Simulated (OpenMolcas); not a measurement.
**C2H3ClO (SMILES CC(=O)Cl) at B3LYP/cc-pVDZ**

Aim: energy and forces of C2H3ClO. 

The calculation is run with OpenMolcas 26.06.

**What was measured.**

NIST CCCBDB quotes, for the gas: dipole moment 2.72 D.

How close the calculation comes is told below.

## 1. The structure to begin with

C2H3ClO: 7 atoms, total charge 0, spin state singlet. As SMILES, `CC(=O)Cl`. Geometry: relaxed at PBE0-D4/def2-TZVP.

Bond lengths: C1–C2 1.491 Å, C2–O3 1.179 Å, C2–Cl4 1.794 Å, C1–H5 1.089 Å, C1–H6 1.091 Å, C1–H7 1.091 Å. Angles: C1–C2–O3 127.8°, C1–C2–Cl4 111.8°, O3–C2–Cl4 120.4°, C2–C1–H5 109.4°, C2–C1–H6 109.4°, C2–C1–H7 109.4°, H5–C1–H6 110.6°, H5–C1–H7 110.6°, H6–C1–H7 107.3°.

## 2. Energy and gradient at B3LYP/cc-pVDZ

File coord.xyz:

```xyz
7

C      0.144710     0.666770     0.108700
C      0.017280    -0.815930     0.021550
O      0.681540    -1.630880     0.555040
Cl    -1.337090    -1.306820    -1.047030
H      0.973300     0.921250     0.767410
H     -0.788440     1.089970     0.484050
H      0.308710     1.075650    -0.889730
```

File run.inp:

```
&GATEWAY
  BasLib = $CurrDir
  Coord = coord.xyz
  Basis = cc-pVDZ
  Group = NoSym

&SEWARD
  GridInput
  Grid=UltraFine
  End of Grid

&SCF
  KSDFT = B3LYP
  Thresholds = 1e-10 1e-07 1e-07 1e-05
  PrOrbitals = 1 2

&ALASKA
```

The basis set cc-pVDZ is read from a file made from the Basis Set Exchange's data (not shown).

Command:

```
$ export MOLCAS_MEM=1860
$ pymolcas run.inp > run.log
```

The program printed:

```text
--- Start Module: gateway ---
[...]
--- Stop Module: gateway /rc=_RC_ALL_IS_WELL_ ---
[...]
      Basis functions           75
[...]
--- Start Module: scf ---
[...]
       Convergence after  17 Iterations
[...]
::    Total KS-DFT energy                            -613.4764730444
[...]
      Total spin, S                                     0.0000000000
[...]
      Total electronic charge=   40.000000
      Total            charge=   -0.000000
[...]
      Dipole Moment (debye):
      Origin of the operator (angstrom)=   -0.4285   -0.9035   -0.3309
                   X=  1.6745E-01               Y=  2.6470E+00               Z=  1.0716E-01           Total=  2.6545E+00
      Quadrupole Moment (debye*angstrom):
[...]
--- Stop Module: scf /rc=_RC_ALL_IS_WELL_ ---
[...]
--- Start Module: alaska ---
[...]
 *              Molecular gradients               *
 **************************************************
  Irreducible representation: a
 ------------------------------------------------------------------------------------------
                              X                       Y                       Z
 ------------------------------------------------------------------------------------------
  C1               -2.22286217478329E-04   -1.06192898170043E-03   -1.56400360446174E-04
  C2                8.04357647511633E-04   -8.13833787663221E-03    7.06626585189163E-04
  O3               -1.09379190861034E-02    1.26530552396495E-02   -8.78901647685737E-03
  CL4               1.10478307005391E-02    4.05942713221297E-03    8.72413331680910E-03
  H5               -4.84211382527544E-03   -1.70954121199252E-03   -3.83900039293561E-03
  H6                5.18094391787827E-03   -2.94192426694639E-03   -2.21529476090443E-03
  H7               -1.03081313720566E-03   -2.86075003455144E-03    5.56895208916819E-03
 ------------------------------------------------------------------------------------------
--- Stop Module: alaska /rc=_RC_ALL_IS_WELL_ ---
[...]
```

Run time: 32 s. Hardware: 1 thread of Arm Neoverse V1, shared host; peak memory 0.43 GiB.

## 3. Outcome

Level: B3LYP/cc-pVDZ.

| quantity | value |
| --- | --- |
| total energy | -613.47647 Eh |
| dipole moment | 2.65 D |
| HOMO energy | -8.07 eV |
| LUMO energy | -0.97 eV |
| HOMO–LUMO gap | 7.10 eV |
| largest force on an atom | 0.972 eV/Å |

**Reading.** Mulliken charges run from -0.12 on Cl4 to +0.07 on H7. The largest force is 0.97 eV/Å: the shape isn't a stationary point for this species at this level. The measured dipole moment is 2.72 D (NIST CCCBDB); the computed value is 0.07 D (2.4 %) too low.
